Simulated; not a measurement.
**CH7BO: single points with varied inputs**

Aim: run CH7BO under a spread of inputs, and see what each costs and gives.

Program: an electronic-structure code, Gaussian basis. Level of theory: the settings change from run to run. These are calculated values, not measurements.

## Step 1: The geometry

The geometry comes from an earlier relaxation with PBE0-D4 in a triple-zeta def2 set; it is a stationary point, not always the lowest conformer.

SMILES `[BH3-][OH+]C`, 10 atoms, charge 0, spin multiplicity 1.

Atoms are counted from 1 here; the program's logs count them from 0.

Bond lengths: B1–O2 1.643 Å, B1–H4 1.206 Å, B1–H5 1.207 Å, B1–H6 1.213 Å, O2–C3 1.433 Å, O2–H7 0.963 Å, C3–H8 1.087 Å, C3–H9 1.091 Å, C3–H10 1.090 Å. Angles: O2–B1–H4 103.2°, O2–B1–H5 102.4°, O2–B1–H6 104.3°, H4–B1–H5 115.4°, H4–B1–H6 114.5°, H5–B1–H6 114.7°, B1–O2–C3 114.7°, B1–O2–H7 107.4°, C3–O2–H7 110.2°, O2–C3–H8 105.9°, O2–C3–H9 110.2°, O2–C3–H10 109.1°, H8–C3–H9 109.6°, H8–C3–H10 110.4°, H9–C3–H10 111.4°.

Geometry (Å):

```
B    -1.05431    0.43278   -0.68678
O     0.53069    0.04812   -0.48514
C     0.83712   -0.59533    0.75764
H    -1.59814   -0.64378   -0.70893
H    -1.04544    1.02949   -1.73615
H    -1.32268    1.11256    0.28182
H     1.03855    0.86171   -0.57253
H     0.27075   -1.52305    0.76084
H     0.52033    0.03004    1.59394
H     1.90634   -0.80365    0.79829
```

## Step 2: revPBE/6-31G*

This run has coordinates scaled by 0.96.

Input file in.yaml:

```yaml
crystal:
  periodic: [false, false, false]
  atoms:
    - {symbol: B, position_ang: [-1.012141, 0.415471, -0.659306]}
    - {symbol: O, position_ang: [0.509464, 0.046195, -0.465736]}
    - {symbol: C, position_ang: [0.803632, -0.571519, 0.727333]}
    - {symbol: H, position_ang: [-1.534215, -0.618025, -0.680575]}
    - {symbol: H, position_ang: [-1.003624, 0.988310, -1.666702]}
    - {symbol: H, position_ang: [-1.269768, 1.068055, 0.270552]}
    - {symbol: H, position_ang: [0.997006, 0.827243, -0.549631]}
    - {symbol: H, position_ang: [0.259921, -1.462124, 0.730405]}
    - {symbol: H, position_ang: [0.499512, 0.028839, 1.530183]}
    - {symbol: H, position_ang: [1.830084, -0.771501, 0.766359]}
basis:
  gaussian: {orbitals: "6-31G*"}
hamiltonian: {xc: {name: revPBE}}
output: {forces: true}
```

Started as:

```
$ dft run in.yaml --threads 4 --pin off --events-out ev --progress --plain --max-ram 10444MiB
```

Output (excerpt; [...] marks lines left out):

```text
Functional definition: revPBE
  name "revPBE"
  cite "Zhang & Yang, Phys. Rev. Lett. 80, 890 (1998) doi:10.1103/PhysRevLett.80.890"
  cite "Perdew, Burke & Ernzerhof, Phys. Rev. Lett. 77, 3865 (1996) doi:10.1103/PhysRevLett.77.3865"
[...]
767 factors; their error is unknown
[...]
mean field -3871.53076390 eV, -142.2761313557 hartree, gradient 3.1e-5 eV, S^2 0.000000; 0 other end points of the search recorded, 0 dependent functions left out
[...]
reference -3871.53079256 eV, -142.2761324087 hartree; 13, 13 occupied and 46, 46 virtual orbitals, 767 factors
Total energy: -3871.53079256 eV, -142.2761324087 hartree
Atom 0 at    -1.012141     0.415471    -0.659306 Å, force    -0.162423     0.095783    -0.073384 eV/Å
Atom 1 at     0.509464     0.046195    -0.465736 Å, force    -0.913134    -1.461846    -2.148644 eV/Å
Atom 2 at     0.803632    -0.571519     0.727333 Å, force     0.337757    -0.307745     0.716876 eV/Å
Atom 3 at    -1.534215    -0.618025    -0.680575 Å, force    -0.787307    -1.318227    -0.061609 eV/Å
Atom 4 at    -1.003624     0.988310    -1.666702 Å, force    -0.094342     0.764747    -1.331140 eV/Å
Atom 5 at    -1.269768     1.068055     0.270552 Å, force    -0.451562     0.867630     1.159634 eV/Å
Atom 6 at     0.997006     0.827243    -0.549631 Å, force     1.603499     2.607272    -0.393045 eV/Å
Atom 7 at     0.259921    -1.462124     0.730405 Å, force    -1.071892    -1.886884     0.140527 eV/Å
Atom 8 at     0.499512     0.028839     1.530183 Å, force    -0.586337     1.125842     1.792579 eV/Å
Atom 9 at     1.830084    -0.771501     0.766359 Å, force     2.125741    -0.486573     0.198206 eV/Å
Dipole moment:     0.915923    -0.079004     0.374837 e Å
```

It took 0.5 s on 4 threads of Arm Neoverse V1, shared host.

Largest force 3.086 eV/Å, dipole 4.77 D.

## Step 3: wB97X/def2-TZVPP

Set apart from the defaults: charge -1, multiplicity 2, atoms shaken by 0.08 Å, high accuracy.

Input file in.yaml:

```yaml
crystal:
  periodic: [false, false, false]
  atoms:
    - {symbol: B, position_ang: [-1.141716, 0.518310, -0.646827]}
    - {symbol: O, position_ang: [0.636558, 0.083957, -0.415728]}
    - {symbol: C, position_ang: [0.764663, -0.584922, 0.715756]}
    - {symbol: H, position_ang: [-1.613273, -0.570081, -0.725642]}
    - {symbol: H, position_ang: [-1.168488, 1.093620, -1.599350]}
    - {symbol: H, position_ang: [-1.377726, 1.252785, 0.409669]}
    - {symbol: H, position_ang: [0.894724, 0.652344, -0.476078]}
    - {symbol: H, position_ang: [0.302760, -1.390327, 0.944921]}
    - {symbol: H, position_ang: [0.499614, 0.044379, 1.404352]}
    - {symbol: H, position_ang: [1.943165, -0.829944, 0.750686]}
basis:
  gaussian: {orbitals: def2-TZVPP}
total_charge: -1
magnetization: {spin_polarized: true, initial_magnetization: 1}
hamiltonian: {xc: {name: wB97X}}
accuracy: high
```

The command is unchanged.

Output (excerpt; [...] marks lines left out):

```text
Functional definition: wB97X
  name "wB97X"
  cite "Chai & Head-Gordon, J. Chem. Phys. 128, 084106 (2008) doi:10.1063/1.2834918"
  cite "Becke, J. Chem. Phys. 107, 8554 (1997) doi:10.1063/1.475007"
[...]
  # The coefficients of nought are those of the uniform gas.
[...]
      + exact_x_lr(omega)
[...]
      + integral(e_c_pw_opposite_spin*poly(b97_u_opposite, 1, cos1, cos2, cos3, cos4))
3391 factors; integrals over basis functions are off by at most 3.7e-9 eV
399 factors; integrals over basis functions are off by at most 2.3e-9 eV
[...]
mean field -3862.88316989 eV, -141.9583381373 hartree, gradient 8.8e-8 eV, S^2 0.751962; 6 other end points of the search recorded, 0 dependent functions left out
reference -3862.88316852 eV, -141.9583380870 hartree; 14, 13 occupied and 177, 178 virtual orbitals, 3391 factors
Total energy: -3862.88316852 eV, -141.9583380870 hartree
```

Run time: 49 s. Hardware: 4 threads of Arm Neoverse V1, shared host; peak memory 1.6 GiB.

⟨S²⟩ 0.752.

## Step 4: HSE06/ANO-RCC-VTZP

Set apart from the defaults: the search for lower states set to full.

Input file in.yaml:

```yaml
crystal:
  periodic: [false, false, false]
  atoms:
    - {symbol: B, position_ang: [-1.054314, 0.432782, -0.686777]}
    - {symbol: O, position_ang: [0.530692, 0.048119, -0.485142]}
    - {symbol: C, position_ang: [0.837117, -0.595332, 0.757639]}
    - {symbol: H, position_ang: [-1.598140, -0.643776, -0.708932]}
    - {symbol: H, position_ang: [-1.045442, 1.029489, -1.736148]}
    - {symbol: H, position_ang: [-1.322675, 1.112557, 0.281825]}
    - {symbol: H, position_ang: [1.038548, 0.861712, -0.572533]}
    - {symbol: H, position_ang: [0.270751, -1.523046, 0.760839]}
    - {symbol: H, position_ang: [0.520325, 0.030041, 1.593941]}
    - {symbol: H, position_ang: [1.906338, -0.803647, 0.798290]}
basis:
  gaussian: {orbitals: ANO-RCC-VTZP}
hamiltonian: {xc: {name: HSE06}}
scf: {lower_state_search: full}
output: {forces: true}
```

The command is unchanged.

Output (excerpt; [...] marks lines left out):

```text
Functional definition: HSE06
  name "HSE06"
  cite "Heyd, Scuseria & Ernzerhof, J. Chem. Phys. 118, 8207 (2003) doi:10.1063/1.1564060"
  cite "Krukau, Vydrov, Izmaylov & Scuseria, J. Chem. Phys. 125, 224106 (2006) doi:10.1063/1.2404663"
  cite "Heyd & Scuseria, J. Chem. Phys. 120, 7274 (2004) doi:10.1063/1.1668634"
  cite "Ernzerhof & Perdew, J. Chem. Phys. 109, 3313 (1998) doi:10.1063/1.476928"
  cite "Perdew, Burke & Ernzerhof, Phys. Rev. Lett. 77, 3865 (1996) doi:10.1103/PhysRevLett.77.3865"
  parent pbe
[...]
  # The whole range is PBE's own exchange, as in plane waves. The composition of these papers is wPBEh.
[...]
1132 factors; their error is unknown
113 factors; integrals over basis functions are off by at most 1.0e-6 eV
[...]
Relativity: scalar
Atom 0 at    -1.054314     0.432782    -0.686777 Å, force    -0.017698     0.006937    -0.003476 eV/Å
Atom 1 at     0.530692     0.048119    -0.485142 Å, force     0.041914     0.101568    -0.008483 eV/Å
Atom 2 at     0.837117    -0.595332     0.757639 Å, force     0.019889    -0.027033     0.038721 eV/Å
Atom 3 at    -1.598140    -0.643776    -0.708932 Å, force     0.013398     0.020227    -0.000400 eV/Å
Atom 4 at    -1.045442     1.029489    -1.736148 Å, force     0.002557    -0.011201     0.020694 eV/Å
Atom 5 at    -1.322675     1.112557     0.281825 Å, force     0.007654    -0.015344    -0.021422 eV/Å
Atom 6 at     1.038548     0.861712    -0.572533 Å, force    -0.059022    -0.093356     0.004165 eV/Å
Atom 7 at     0.270751    -1.523046     0.760839 Å, force     0.014469     0.027263    -0.003491 eV/Å
Atom 8 at     0.520325     0.030041     1.593941 Å, force     0.009302    -0.015672    -0.026463 eV/Å
Atom 9 at     1.906338    -0.803647     0.798290 Å, force    -0.032463     0.006610     0.000155 eV/Å
Dipole moment:     0.886545    -0.088335     0.398686 e Å
```

Run time: 5.5 s. Hardware: 4 threads of Arm Neoverse V1, shared host; peak memory 0.53 GiB.

Largest force 0.111 eV/Å, dipole 4.69 D.

## Step 5: wB97X/aug-cc-pVTZ

Options: charge -1, multiplicity 2.

Changes to in.yaml since step 4:

```diff
@@ -14,5 +14,6 @@
 basis:
-  gaussian: {orbitals: ANO-RCC-VTZP}
-hamiltonian: {xc: {name: HSE06}}
-scf: {lower_state_search: full}
+  gaussian: {orbitals: aug-cc-pVTZ}
+total_charge: -1
+magnetization: {spin_polarized: true, initial_magnetization: 1}
+hamiltonian: {xc: {name: wB97X}}
 output: {forces: true}
```

The command is unchanged.

Output (excerpt; [...] marks lines left out):

```text
Functional definition: wB97X
  name "wB97X"
  cite "Chai & Head-Gordon, J. Chem. Phys. 128, 084106 (2008) doi:10.1063/1.2834918"
  cite "Becke, J. Chem. Phys. 107, 8554 (1997) doi:10.1063/1.475007"
[...]
  # The coefficients of nought are those of the uniform gas.
[...]
      + exact_x_lr(omega)
[...]
      + integral(e_c_pw_opposite_spin*poly(b97_u_opposite, 1, cos1, cos2, cos3, cos4))
1099 factors; their error is unknown
485 factors; integrals over basis functions are off by at most 1.8e-5 eV
[...]
a density is far from that of the atoms, so the factors are made again for it
1696 factors; integrals over basis functions are off by at most 9.2e-4 eV
487 factors; integrals over basis functions are off by at most 1.8e-5 eV
[...]
mean field -3873.85266122 eV, -142.3614595084 hartree, gradient 4.3e-6 eV, S^2 0.750374; 0 other end points of the search recorded, 0 dependent functions left out
[...]
Atom 0 at    -1.054314     0.432782    -0.686777 Å, force     0.273795    -0.017911     0.025156 eV/Å
Atom 1 at     0.530692     0.048119    -0.485142 Å, force    -0.457410    -0.112947    -0.005497 eV/Å
Atom 2 at     0.837117    -0.595332     0.757639 Å, force     0.061491    -0.175140     0.060537 eV/Å
Atom 3 at    -1.598140    -0.643776    -0.708932 Å, force    -0.102552    -0.060288    -0.008443 eV/Å
Atom 4 at    -1.045442     1.029489    -1.736148 Å, force    -0.089103     0.023160    -0.022641 eV/Å
Atom 5 at    -1.322675     1.112557     0.281825 Å, force    -0.100533     0.003521    -0.018776 eV/Å
Atom 6 at     1.038548     0.861712    -0.572533 Å, force     0.401704     0.206441    -0.007806 eV/Å
Atom 7 at     0.270751    -1.523046     0.760839 Å, force    -0.000114     0.000724    -0.027065 eV/Å
Atom 8 at     0.520325     0.030041     1.593941 Å, force     0.079522     0.015995    -0.033502 eV/Å
Atom 9 at     1.906338    -0.803647     0.798290 Å, force    -0.066799     0.116446     0.038037 eV/Å
Dipole moment:    -1.774394    -0.668402     0.037537 e Å
```

Run time: 1.8 min. Hardware: 4 threads of Arm Neoverse V1, shared host; peak memory 1.7 GiB.

Largest force 0.471 eV/Å, ⟨S²⟩ 0.750.

## Step 6: wB97M-V/def2-TZVP

This run has density fitting with cc-pVTZ-jkfit.

Changes to in.yaml since step 5:

```diff
@@ -14,6 +14,4 @@
 basis:
-  gaussian: {orbitals: aug-cc-pVTZ}
-total_charge: -1
-magnetization: {spin_polarized: true, initial_magnetization: 1}
-hamiltonian: {xc: {name: wB97X}}
+  gaussian: {orbitals: def2-TZVP, fitting: {mean_field: cc-pVTZ-jkfit}}
+hamiltonian: {xc: {name: wB97M-V}}
 output: {forces: true}
```

Same command.

Output (excerpt; [...] marks lines left out):

```text
Functional definition: wB97M-V
  name "wB97M-V"
  cite "Mardirossian & Head-Gordon, J. Chem. Phys. 144, 214110 (2016) doi:10.1063/1.4952647"
  cite "Becke, J. Chem. Phys. 107, 8554 (1997) doi:10.1063/1.475007"
  cite "Vydrov & Van Voorhis, J. Chem. Phys. 133, 244103 (2010) doi:10.1063/1.3521275"
  # Of w^i u^j: cxij and so on, Table III.
[...]
  gx(w, u) = 1 - cx + cx01*u + cx10*w
  gss(w, u) = css00 + css04*u^4 + css10*w + css20*w^2 + css43*w^4*u^3
  gos(w, u) = cos00 + cos10*w + (cos20 + cos21*u)*w^2 + (cos60 + cos61*u)*w^6
[...]
      + integral(e_c_pw_mod_opposite_spin*gos(b97_w_opposite, b97_u_opposite)) + vv10(b, c)
447 factors; integrals over basis functions are off by at most 6.4e-1 eV
447 factors; integrals over basis functions are off by at most 5.0e-7 eV
[...]
Atom 0 at    -1.054314     0.432782    -0.686777 Å, force    -0.210265     0.039142    -0.049458 eV/Å
Atom 1 at     0.530692     0.048119    -0.485142 Å, force     0.060865     0.044799    -0.158775 eV/Å
Atom 2 at     0.837117    -0.595332     0.757639 Å, force     0.052539    -0.148520     0.249941 eV/Å
Atom 3 at    -1.598140    -0.643776    -0.708932 Å, force     0.047156     0.082106     0.007306 eV/Å
Atom 4 at    -1.045442     1.029489    -1.736148 Å, force    -0.001123    -0.045564     0.087314 eV/Å
Atom 5 at    -1.322675     1.112557     0.281825 Å, force     0.029747    -0.052385    -0.066605 eV/Å
Atom 6 at     1.038548     0.861712    -0.572533 Å, force     0.035906     0.047994    -0.017105 eV/Å
Atom 7 at     0.270751    -1.523046     0.760839 Å, force     0.037174     0.055767     0.003953 eV/Å
Atom 8 at     0.520325     0.030041     1.593941 Å, force     0.021340    -0.037368    -0.055607 eV/Å
Atom 9 at     1.906338    -0.803647     0.798290 Å, force    -0.073339     0.014031    -0.000965 eV/Å
Dipole moment:     0.909004    -0.090351     0.407642 e Å
```

Wall time 3 s (4 threads of Arm Neoverse V1, shared host); peak memory 0.27 GiB.

Largest force 0.295 eV/Å, dipole 4.80 D.

[end of part 1 of 2]
